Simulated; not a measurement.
**AlSiH₂ (quartet): PBE, r2SCAN, PBE0 over a scan of the distance Si1–Al2, cc-pVDZ**

Aim: run AlSiH₂ (quartet) with these functionals over a scan of the distance Si1–Al2, and hold them against the top wave-function level at the same points.

Program: an electronic-structure code, Gaussian basis. Level of theory: cc-pVDZ, all electrons in the functionals. These are calculated values, not measurements.

To be run: PBE, r2SCAN, PBE0, at 1.966 Å; 2.137 Å; 2.409 Å; 2.669 Å; 2.990 Å; 3.287 Å; 3.944 Å; 4.490 Å; 5.363 Å; 6.455 Å; 8.300 Å.

36 further runs of the same task are left out: 14 for a known fault of the program, 14 that didn't finish, 8 set aside as unsound or not needed.

## Step 1: What is computed

The geometry derives from a PBE0/def2-TZVP stationary point (not a proven minimum). One bond is set to the value named and the two fragments are kept rigid.

4 atoms, charge 0, spin multiplicity 4.

Atoms are counted from 1 here; the program's logs count them from 0.

Bond lengths: Si1–Al2 2.409 Å, Al2–H3 1.583 Å, Al2–H4 1.583 Å. Angles: Si1–Al2–H3 117.4°, Si1–Al2–H4 117.4°, H3–Al2–H4 125.2°.

No dispersion term is added.

The geometry shown and the zero of energy belong to the point 2.409 Å. The yardstick, UCCSDT(Q), and other wave-function levels (R restricted, U unrestricted, valence and pair active spaces) come from earlier runs.

## Step 2: PBE, 1.966 Å

in.yaml reads:

```yaml
crystal:
  periodic: [false, false, false]
  atoms:
    - {symbol: Si, position_ang: [0.000000, 0.000000, 1.024436]}
    - {symbol: Al, position_ang: [0.000000, 0.000000, -0.941564]}
    - {symbol: H, position_ang: [0.000000, 1.405470, -1.670214]}
    - {symbol: H, position_ang: [0.000000, -1.405470, -1.670214]}
basis:
  gaussian: {orbitals: cc-pVDZ}
magnetization: {spin_polarized: true, initial_magnetization: 3}
hamiltonian: {xc: {name: PBE}}
output: {orbitals: {seedname: orbitals}}
```

Run with:

```
dft run in.yaml --threads 1 --pin off --events-out ev --progress --plain --max-ram 2393MiB
```

Standard output (excerpt; [...] marks lines left out):

```text
Functional definition: PBE
  name "PBE"
  cite "Perdew, Burke & Ernzerhof, Phys. Rev. Lett. 77, 3865 (1996) doi:10.1103/PhysRevLett.77.3865"
  parent pbe
[...]
451 factors; integrals over basis functions are off by at most 8.6e-4 eV
[...]
mean field -14494.12279422 eV, -532.6491882184 hartree, gradient 3.7e-5 eV, S^2 3.750752; 0 other end points of the search recorded, 0 dependent functions left out
reference -14494.12283072 eV, -532.6491895598 hartree; 16, 13 occupied and 30, 33 virtual orbitals, 451 factors
Total energy: -14494.12283072 eV, -532.6491895598 hartree
```

Run time: 0.6 s. Hardware: 1 thread of Intel Xeon 6975P-C, shared host.

From the report: ⟨S²⟩ of the determinant 3.751 (pure quartet: 3.75).

## Step 3: PBE, 2.137 Å

in.yaml reads:

```yaml
crystal:
  periodic: [false, false, false]
  atoms:
    - {symbol: Si, position_ang: [0.000000, 0.000000, 1.111302]}
    - {symbol: Al, position_ang: [0.000000, 0.000000, -1.025698]}
    - {symbol: H, position_ang: [0.000000, 1.405470, -1.754348]}
    - {symbol: H, position_ang: [0.000000, -1.405470, -1.754348]}
basis:
  gaussian: {orbitals: cc-pVDZ}
magnetization: {spin_polarized: true, initial_magnetization: 3}
hamiltonian: {xc: {name: PBE}}
output: {orbitals: {seedname: orbitals}}
```

Same command.

Standard output (excerpt; [...] marks lines left out):

```text
Functional definition: PBE
  name "PBE"
  cite "Perdew, Burke & Ernzerhof, Phys. Rev. Lett. 77, 3865 (1996) doi:10.1103/PhysRevLett.77.3865"
  parent pbe
[...]
451 factors; integrals over basis functions are off by at most 8.9e-4 eV
[...]
mean field -14495.14125322 eV, -532.6866158964 hartree, gradient 4.7e-5 eV, S^2 3.750658; 0 other end points of the search recorded, 0 dependent functions left out
reference -14495.14129016 eV, -532.6866172539 hartree; 16, 13 occupied and 30, 33 virtual orbitals, 451 factors
Total energy: -14495.14129016 eV, -532.6866172539 hartree
```

Run time: 0.63 s. Hardware: 1 thread of Intel Xeon 6975P-C, shared host.

From the report: ⟨S²⟩ of the determinant 3.751 (pure quartet: 3.75).

## Step 4: PBE, 2.409 Å

in.yaml reads:

```yaml
crystal:
  periodic: [false, false, false]
  atoms:
    - {symbol: Si, position_ang: [0.000000, 0.000000, 1.249328]}
    - {symbol: Al, position_ang: [0.000000, 0.000000, -1.159384]}
    - {symbol: H, position_ang: [0.000000, 1.405470, -1.888034]}
    - {symbol: H, position_ang: [0.000000, -1.405470, -1.888034]}
basis:
  gaussian: {orbitals: cc-pVDZ}
magnetization: {spin_polarized: true, initial_magnetization: 3}
hamiltonian: {xc: {name: PBE}}
output: {orbitals: {seedname: orbitals}}
```

Same command.

Standard output (excerpt; [...] marks lines left out):

```text
Functional definition: PBE
  name "PBE"
  cite "Perdew, Burke & Ernzerhof, Phys. Rev. Lett. 77, 3865 (1996) doi:10.1103/PhysRevLett.77.3865"
  parent pbe
[...]
451 factors; integrals over basis functions are off by at most 9.2e-4 eV
[...]
mean field -14495.61604723 eV, -532.7040642541 hartree, gradient 4.8e-5 eV, S^2 3.750639; 0 other end points of the search recorded, 0 dependent functions left out
reference -14495.61608486 eV, -532.7040656370 hartree; 16, 13 occupied and 30, 33 virtual orbitals, 451 factors
Total energy: -14495.61608486 eV, -532.7040656370 hartree
```

Run time: 0.6 s. Hardware: 1 thread of Intel Xeon 6975P-C, shared host.

From the report: ⟨S²⟩ of the determinant 3.751 (pure quartet: 3.75).

## Step 5: PBE, 2.669 Å

in.yaml reads:

```yaml
crystal:
  periodic: [false, false, false]
  atoms:
    - {symbol: Si, position_ang: [0.000000, 0.000000, 1.381551]}
    - {symbol: Al, position_ang: [0.000000, 0.000000, -1.287449]}
    - {symbol: H, position_ang: [0.000000, 1.405470, -2.016099]}
    - {symbol: H, position_ang: [0.000000, -1.405470, -2.016099]}
basis:
  gaussian: {orbitals: cc-pVDZ}
magnetization: {spin_polarized: true, initial_magnetization: 3}
hamiltonian: {xc: {name: PBE}}
output: {orbitals: {seedname: orbitals}}
```

Launched as before.

Standard output (excerpt; [...] marks lines left out):

```text
Functional definition: PBE
  name "PBE"
  cite "Perdew, Burke & Ernzerhof, Phys. Rev. Lett. 77, 3865 (1996) doi:10.1103/PhysRevLett.77.3865"
  parent pbe
[...]
451 factors; integrals over basis functions are off by at most 9.5e-4 eV
[...]
mean field -14495.47936633 eV, -532.6990413240 hartree, gradient 6.1e-5 eV, S^2 3.750775; 3 other end points of the search recorded, 0 dependent functions left out
reference -14495.47940466 eV, -532.6990427326 hartree; 16, 13 occupied and 30, 33 virtual orbitals, 451 factors
Total energy: -14495.47940466 eV, -532.6990427326 hartree
```

Run time: 1.1 s. Hardware: 1 thread of Intel Xeon 6975P-C, shared host.

From the report: ⟨S²⟩ of the determinant 3.751 (pure quartet: 3.75).

From 2.409 Å: +0.137 eV.

## Step 6: PBE, 2.990 Å

in.yaml reads:

```yaml
crystal:
  periodic: [false, false, false]
  atoms:
    - {symbol: Si, position_ang: [0.000000, 0.000000, 1.544615]}
    - {symbol: Al, position_ang: [0.000000, 0.000000, -1.445385]}
    - {symbol: H, position_ang: [0.000000, 1.405470, -2.174035]}
    - {symbol: H, position_ang: [0.000000, -1.405470, -2.174035]}
basis:
  gaussian: {orbitals: cc-pVDZ}
magnetization: {spin_polarized: true, initial_magnetization: 3}
hamiltonian: {xc: {name: PBE}}
output: {orbitals: {seedname: orbitals}}
```

The command is unchanged.

Standard output (excerpt; [...] marks lines left out):

```text
Functional definition: PBE
  name "PBE"
  cite "Perdew, Burke & Ernzerhof, Phys. Rev. Lett. 77, 3865 (1996) doi:10.1103/PhysRevLett.77.3865"
  parent pbe
[...]
451 factors; integrals over basis functions are off by at most 1.0e-3 eV
[...]
mean field -14495.06764229 eV, -532.6839107443 hartree, gradient 1.2e-5 eV, S^2 3.751115; 4 other end points of the search recorded, 0 dependent functions left out
reference -14495.06768162 eV, -532.6839121896 hartree; 16, 13 occupied and 30, 33 virtual orbitals, 451 factors
Total energy: -14495.06768162 eV, -532.6839121896 hartree
```

Wall time 1.5 s (1 thread of Intel Xeon 6975P-C, shared host).

From the report: ⟨S²⟩ of the determinant 3.751 (pure quartet: 3.75).

From 2.409 Å: +0.548 eV.

## Step 7: PBE, 3.287 Å

in.yaml reads:

```yaml
crystal:
  periodic: [false, false, false]
  atoms:
    - {symbol: Si, position_ang: [0.000000, 0.000000, 1.695488]}
    - {symbol: Al, position_ang: [0.000000, 0.000000, -1.591512]}
    - {symbol: H, position_ang: [0.000000, 1.405470, -2.320162]}
    - {symbol: H, position_ang: [0.000000, -1.405470, -2.320162]}
basis:
  gaussian: {orbitals: cc-pVDZ}
magnetization: {spin_polarized: true, initial_magnetization: 3}
hamiltonian: {xc: {name: PBE}}
output: {orbitals: {seedname: orbitals}}
```

The command is unchanged.

Standard output (excerpt; [...] marks lines left out):

```text
Functional definition: PBE
  name "PBE"
  cite "Perdew, Burke & Ernzerhof, Phys. Rev. Lett. 77, 3865 (1996) doi:10.1103/PhysRevLett.77.3865"
  parent pbe
[...]
451 factors; integrals over basis functions are off by at most 1.0e-3 eV
[...]
mean field -14494.66898669 eV, -532.6692604212 hartree, gradient 6.9e-5 eV, S^2 3.751479; 4 other end points of the search recorded, 0 dependent functions left out
reference -14494.66902702 eV, -532.6692619036 hartree; 16, 13 occupied and 30, 33 virtual orbitals, 451 factors
Total energy: -14494.66902702 eV, -532.6692619036 hartree
```

Run time: 1.4 s. Hardware: 1 thread of Intel Xeon 6975P-C, shared host.

From the report: ⟨S²⟩ of the determinant 3.751 (pure quartet: 3.75).

From 2.409 Å: +0.947 eV.

## Step 8: PBE, 3.944 Å

in.yaml reads:

```yaml
crystal:
  periodic: [false, false, false]
  atoms:
    - {symbol: Si, position_ang: [0.000000, 0.000000, 2.029236]}
    - {symbol: Al, position_ang: [0.000000, 0.000000, -1.914764]}
    - {symbol: H, position_ang: [0.000000, 1.405470, -2.643414]}
    - {symbol: H, position_ang: [0.000000, -1.405470, -2.643414]}
basis:
  gaussian: {orbitals: cc-pVDZ}
magnetization: {spin_polarized: true, initial_magnetization: 3}
hamiltonian: {xc: {name: PBE}}
output: {orbitals: {seedname: orbitals}}
```

The command is unchanged.

Standard output (excerpt; [...] marks lines left out):

```text
Functional definition: PBE
  name "PBE"
  cite "Perdew, Burke & Ernzerhof, Phys. Rev. Lett. 77, 3865 (1996) doi:10.1103/PhysRevLett.77.3865"
  parent pbe
[...]
451 factors; integrals over basis functions are off by at most 1.0e-3 eV
[...]
mean field -14494.02212503 eV, -532.6454886939 hartree, gradient 2.3e-5 eV, S^2 3.752398; 7 other end points of the search recorded, 0 dependent functions left out
reference -14494.02216796 eV, -532.6454902715 hartree; 16, 13 occupied and 30, 33 virtual orbitals, 451 factors
Total energy: -14494.02216796 eV, -532.6454902715 hartree
```

It took 1.8 s on 1 thread of Intel Xeon 6975P-C, shared host.

From the report: ⟨S²⟩ of the determinant 3.752 (pure quartet: 3.75).

From 2.409 Å: +1.594 eV.

## Step 9: PBE, 4.490 Å

in.yaml reads:

```yaml
crystal:
  periodic: [false, false, false]
  atoms:
    - {symbol: Si, position_ang: [0.000000, 0.000000, 2.306597]}
    - {symbol: Al, position_ang: [0.000000, 0.000000, -2.183403]}
    - {symbol: H, position_ang: [0.000000, 1.405470, -2.912053]}
    - {symbol: H, position_ang: [0.000000, -1.405470, -2.912053]}
basis:
  gaussian: {orbitals: cc-pVDZ}
magnetization: {spin_polarized: true, initial_magnetization: 3}
hamiltonian: {xc: {name: PBE}}
output: {orbitals: {seedname: orbitals}}
```

The command is unchanged.

Standard output (excerpt; [...] marks lines left out):

```text
Functional definition: PBE
  name "PBE"
  cite "Perdew, Burke & Ernzerhof, Phys. Rev. Lett. 77, 3865 (1996) doi:10.1103/PhysRevLett.77.3865"
  parent pbe
[...]
451 factors; integrals over basis functions are off by at most 1.0e-3 eV
[...]
mean field -14493.74808569 eV, -532.6354179338 hartree, gradient 1.0e-5 eV, S^2 3.753204; 8 other end points of the search recorded, 0 dependent functions left out
reference -14493.74812942 eV, -532.6354195410 hartree; 16, 13 occupied and 30, 33 virtual orbitals, 451 factors
Total energy: -14493.74812942 eV, -532.6354195410 hartree
```

It took 2.4 s on 1 thread of Intel Xeon 6975P-C, shared host.

From the report: ⟨S²⟩ of the determinant 3.753 (pure quartet: 3.75).

From 2.409 Å: +1.868 eV.

## Step 10: PBE, 5.363 Å

in.yaml reads:

```yaml
crystal:
  periodic: [false, false, false]
  atoms:
    - {symbol: Si, position_ang: [0.000000, 0.000000, 4.386575]}
    - {symbol: Al, position_ang: [0.000000, 0.000000, -0.976425]}
    - {symbol: H, position_ang: [0.000000, 1.405470, -1.705075]}
    - {symbol: H, position_ang: [0.000000, -1.405470, -1.705075]}
basis:
  gaussian: {orbitals: cc-pVDZ}
magnetization: {spin_polarized: true, initial_magnetization: 3}
hamiltonian: {xc: {name: PBE}}
output: {orbitals: {seedname: orbitals}}
```

Same command.

Standard output (excerpt; [...] marks lines left out):

```text
Functional definition: PBE
  name "PBE"
  cite "Perdew, Burke & Ernzerhof, Phys. Rev. Lett. 77, 3865 (1996) doi:10.1103/PhysRevLett.77.3865"
  parent pbe
[...]
451 factors; integrals over basis functions are off by at most 1.0e-3 eV
[...]
mean field -14493.57945580 eV, -532.6292208996 hartree, gradient 6.1e-6 eV, S^2 3.753778; 8 other end points of the search recorded, 0 dependent functions left out
reference -14493.57950199 eV, -532.6292225972 hartree; 16, 13 occupied and 30, 33 virtual orbitals, 451 factors
Total energy: -14493.57950199 eV, -532.6292225972 hartree
```

It took 2.6 s on 1 thread of Intel Xeon 6975P-C, shared host.

From the report: ⟨S²⟩ of the determinant 3.754 (pure quartet: 3.75).

From 2.409 Å: +2.037 eV.

## Step 11: PBE, 6.455 Å

in.yaml reads:

```yaml
crystal:
  periodic: [false, false, false]
  atoms:
    - {symbol: Si, position_ang: [0.000000, 0.000000, 5.205575]}
    - {symbol: Al, position_ang: [0.000000, 0.000000, -1.249425]}
    - {symbol: H, position_ang: [0.000000, 1.405470, -1.978075]}
    - {symbol: H, position_ang: [0.000000, -1.405470, -1.978075]}
basis:
  gaussian: {orbitals: cc-pVDZ}
magnetization: {spin_polarized: true, initial_magnetization: 3}
hamiltonian: {xc: {name: PBE}}
output: {orbitals: {seedname: orbitals}}
```

Launched as before.

Standard output (excerpt; [...] marks lines left out):

```text
Functional definition: PBE
  name "PBE"
  cite "Perdew, Burke & Ernzerhof, Phys. Rev. Lett. 77, 3865 (1996) doi:10.1103/PhysRevLett.77.3865"
  parent pbe
[...]
451 factors; integrals over basis functions are off by at most 1.0e-3 eV
[...]
mean field -14493.52466183 eV, -532.6272072584 hartree, gradient 5.7e-6 eV, S^2 3.754005; 11 other end points of the search recorded, 0 dependent functions left out
reference -14493.52471004 eV, -532.6272090302 hartree; 16, 13 occupied and 30, 33 virtual orbitals, 451 factors
Total energy: -14493.52471004 eV, -532.6272090302 hartree
```

Run time: 3.8 s. Hardware: 1 thread of Intel Xeon 6975P-C, shared host.

From the report: ⟨S²⟩ of the determinant 3.754 (pure quartet: 3.75).

From 2.409 Å: +2.091 eV.

## Step 12: PBE, 8.300 Å

in.yaml reads:

```yaml
crystal:
  periodic: [false, false, false]
  atoms:
    - {symbol: Si, position_ang: [0.000000, 0.000000, 6.589325]}
    - {symbol: Al, position_ang: [0.000000, 0.000000, -1.710675]}
    - {symbol: H, position_ang: [0.000000, 1.405470, -2.439325]}
    - {symbol: H, position_ang: [0.000000, -1.405470, -2.439325]}
basis:
  gaussian: {orbitals: cc-pVDZ}
magnetization: {spin_polarized: true, initial_magnetization: 3}
hamiltonian: {xc: {name: PBE}}
output: {orbitals: {seedname: orbitals}}
```

The command is unchanged.

Standard output (excerpt; [...] marks lines left out):

```text
Functional definition: PBE
  name "PBE"
  cite "Perdew, Burke & Ernzerhof, Phys. Rev. Lett. 77, 3865 (1996) doi:10.1103/PhysRevLett.77.3865"
  parent pbe
[...]
451 factors; integrals over basis functions are off by at most 1.0e-3 eV
[...]
mean field -14493.51035204 eV, -532.6266813833 hartree, gradient 2.8e-6 eV, S^2 3.754115; 11 other end points of the search recorded, 0 dependent functions left out
reference -14493.51040533 eV, -532.6266833419 hartree; 16, 13 occupied and 30, 33 virtual orbitals, 451 factors
Total energy: -14493.51040533 eV, -532.6266833419 hartree
```

Wall time 4.7 s (1 thread of Intel Xeon 6975P-C, shared host).

From the report: ⟨S²⟩ of the determinant 3.754 (pure quartet: 3.75).

From 2.409 Å: +2.106 eV.

## Step 13: r2SCAN, 1.966 Å

in.yaml reads:

```yaml
crystal:
  periodic: [false, false, false]
  atoms:
    - {symbol: Si, position_ang: [0.000000, 0.000000, 1.024436]}
    - {symbol: Al, position_ang: [0.000000, 0.000000, -0.941564]}
    - {symbol: H, position_ang: [0.000000, 1.405470, -1.670214]}
    - {symbol: H, position_ang: [0.000000, -1.405470, -1.670214]}
basis:
  gaussian: {orbitals: cc-pVDZ}
magnetization: {spin_polarized: true, initial_magnetization: 3}
hamiltonian: {xc: {name: r2SCAN}}
```

The command is unchanged.

Standard output (excerpt; [...] marks lines left out):

```text
Functional definition: r2SCAN
  name "r2SCAN"
  cite "Furness, Kaplan, Ning, Perdew & Sun, J. Phys. Chem. Lett. 11, 8208 (2020) doi:10.1021/acs.jpclett.0c02405"
  cite "Furness, Kaplan, Ning, Perdew & Sun, J. Phys. Chem. Lett. 11, 9248 (2020) doi:10.1021/acs.jpclett.0c03077"
  parent r2scan
[...]
451 factors; integrals over basis functions are off by at most 8.6e-4 eV
[...]
mean field -14500.59322421 eV, -532.8869721348 hartree, gradient 1.6e-5 eV, S^2 3.751721; 0 other end points of the search recorded, 0 dependent functions left out
reference -14500.59323767 eV, -532.8869726292 hartree; 16, 13 occupied and 30, 33 virtual orbitals, 451 factors
Total energy: -14500.59323767 eV, -532.8869726292 hartree
```

Run time: 1.4 s. Hardware: 1 thread of Intel Xeon 6975P-C, shared host.

From the report: ⟨S²⟩ of the determinant 3.752 (pure quartet: 3.75).

## Step 14: r2SCAN, 2.137 Å

in.yaml reads:

```yaml
crystal:
  periodic: [false, false, false]
  atoms:
    - {symbol: Si, position_ang: [0.000000, 0.000000, 1.111302]}
    - {symbol: Al, position_ang: [0.000000, 0.000000, -1.025698]}
    - {symbol: H, position_ang: [0.000000, 1.405470, -1.754348]}
    - {symbol: H, position_ang: [0.000000, -1.405470, -1.754348]}
basis:
  gaussian: {orbitals: cc-pVDZ}
magnetization: {spin_polarized: true, initial_magnetization: 3}
hamiltonian: {xc: {name: r2SCAN}}
output: {forces: true}
```

The command is unchanged.

Standard output:

```text
Functional definition: r2SCAN
  name "r2SCAN"
  cite "Furness, Kaplan, Ning, Perdew & Sun, J. Phys. Chem. Lett. 11, 8208 (2020) doi:10.1021/acs.jpclett.0c02405"
  cite "Furness, Kaplan, Ning, Perdew & Sun, J. Phys. Chem. Lett. 11, 9248 (2020) doi:10.1021/acs.jpclett.0c03077"
  parent r2scan
  parameter k0 = 0.174
  parameter k1 = 0.065
  parameter a1 = 4.9479
  exchange = r2scan_x(k0 = k0, k1 = k1, a1 = a1)
  correlation = r2scan_c
451 factors; integrals over basis functions are off by at most 8.9e-4 eV
mean field evaluation 1: about -14500.8488 eV, gradient 8.2e0 eV
mean field evaluation 2: about -14500.8158 eV, gradient 7.9e0 eV
mean field evaluation 4: about -14501.6161 eV, gradient 2.4e-1 eV
mean field evaluation 8: about -14501.6160 eV, gradient 2.9e-2 eV
mean field evaluation 16: about -14501.6160 eV, gradient 7.5e-5 eV
mean field -14501.61603530 eV, -532.9245597489 hartree, gradient 7.5e-5 eV, S^2 3.751391; 0 other end points of the search recorded, 0 dependent functions left out
the calculation of the forces begins
reference -14501.61604896 eV, -532.9245602508 hartree; 16, 13 occupied and 30, 33 virtual orbitals, 451 factors
Total energy: -14501.61604896 eV, -532.9245602508 hartree
Atom 0 at     0.000000     0.000000     1.111302 Å, force    -0.000000    -0.000000     3.807473 eV/Å
Atom 1 at     0.000000     0.000000    -1.025698 Å, force     0.000000     0.000000    -3.453546 eV/Å
Atom 2 at     0.000000     1.405470    -1.754348 Å, force    -0.000000     0.118769    -0.176964 eV/Å
Atom 3 at     0.000000    -1.405470    -1.754348 Å, force    -0.000000    -0.118769    -0.176964 eV/Å
Dipole moment:    -0.000000     0.000000     0.060712 e Å
```

It took 1.5 s on 1 thread of Intel Xeon 6975P-C, shared host.

From the report: ⟨S²⟩ of the determinant 3.751 (pure quartet: 3.75).

## Step 15: r2SCAN, 2.409 Å

in.yaml reads:

```yaml
crystal:
  periodic: [false, false, false]
  atoms:
    - {symbol: Si, position_ang: [0.000000, 0.000000, 1.249328]}
    - {symbol: Al, position_ang: [0.000000, 0.000000, -1.159384]}
    - {symbol: H, position_ang: [0.000000, 1.405470, -1.888034]}
    - {symbol: H, position_ang: [0.000000, -1.405470, -1.888034]}
basis:
  gaussian: {orbitals: cc-pVDZ}
magnetization: {spin_polarized: true, initial_magnetization: 3}
hamiltonian: {xc: {name: r2SCAN}}
```

The command is unchanged.

Standard output (excerpt; [...] marks lines left out):

```text
Functional definition: r2SCAN
  name "r2SCAN"
  cite "Furness, Kaplan, Ning, Perdew & Sun, J. Phys. Chem. Lett. 11, 8208 (2020) doi:10.1021/acs.jpclett.0c02405"
  cite "Furness, Kaplan, Ning, Perdew & Sun, J. Phys. Chem. Lett. 11, 9248 (2020) doi:10.1021/acs.jpclett.0c03077"
  parent r2scan
[...]
451 factors; integrals over basis functions are off by at most 9.2e-4 eV
[...]
mean field -14502.06781376 eV, -532.9411623012 hartree, gradient 7.8e-5 eV, S^2 3.751274; 0 other end points of the search recorded, 0 dependent functions left out
reference -14502.06782776 eV, -532.9411628157 hartree; 16, 13 occupied and 30, 33 virtual orbitals, 451 factors
Total energy: -14502.06782776 eV, -532.9411628157 hartree
```

It took 1.4 s on 1 thread of Intel Xeon 6975P-C, shared host.

From the report: ⟨S²⟩ of the determinant 3.751 (pure quartet: 3.75).

## Step 16: r2SCAN, 2.669 Å

in.yaml reads:

```yaml
crystal:
  periodic: [false, false, false]
  atoms:
    - {symbol: Si, position_ang: [0.000000, 0.000000, 1.381551]}
    - {symbol: Al, position_ang: [0.000000, 0.000000, -1.287449]}
    - {symbol: H, position_ang: [0.000000, 1.405470, -2.016099]}
    - {symbol: H, position_ang: [0.000000, -1.405470, -2.016099]}
basis:
  gaussian: {orbitals: cc-pVDZ}
magnetization: {spin_polarized: true, initial_magnetization: 3}
hamiltonian: {xc: {name: r2SCAN}}
```

Launched as before.

Standard output (excerpt; [...] marks lines left out):

```text
Functional definition: r2SCAN
  name "r2SCAN"
  cite "Furness, Kaplan, Ning, Perdew & Sun, J. Phys. Chem. Lett. 11, 8208 (2020) doi:10.1021/acs.jpclett.0c02405"
  cite "Furness, Kaplan, Ning, Perdew & Sun, J. Phys. Chem. Lett. 11, 9248 (2020) doi:10.1021/acs.jpclett.0c03077"
  parent r2scan
[...]
451 factors; integrals over basis functions are off by at most 9.5e-4 eV
[...]
mean field -14501.89551088 eV, -532.9348302869 hartree, gradient 2.3e-5 eV, S^2 3.751734; 0 other end points of the search recorded, 0 dependent functions left out
reference -14501.89552522 eV, -532.9348308141 hartree; 16, 13 occupied and 30, 33 virtual orbitals, 451 factors
Total energy: -14501.89552522 eV, -532.9348308141 hartree
```

Wall time 1.3 s (1 thread of Intel Xeon 6975P-C, shared host).

From the report: ⟨S²⟩ of the determinant 3.752 (pure quartet: 3.75).

From 2.409 Å: +0.172 eV.

[end of part 1 of 3]
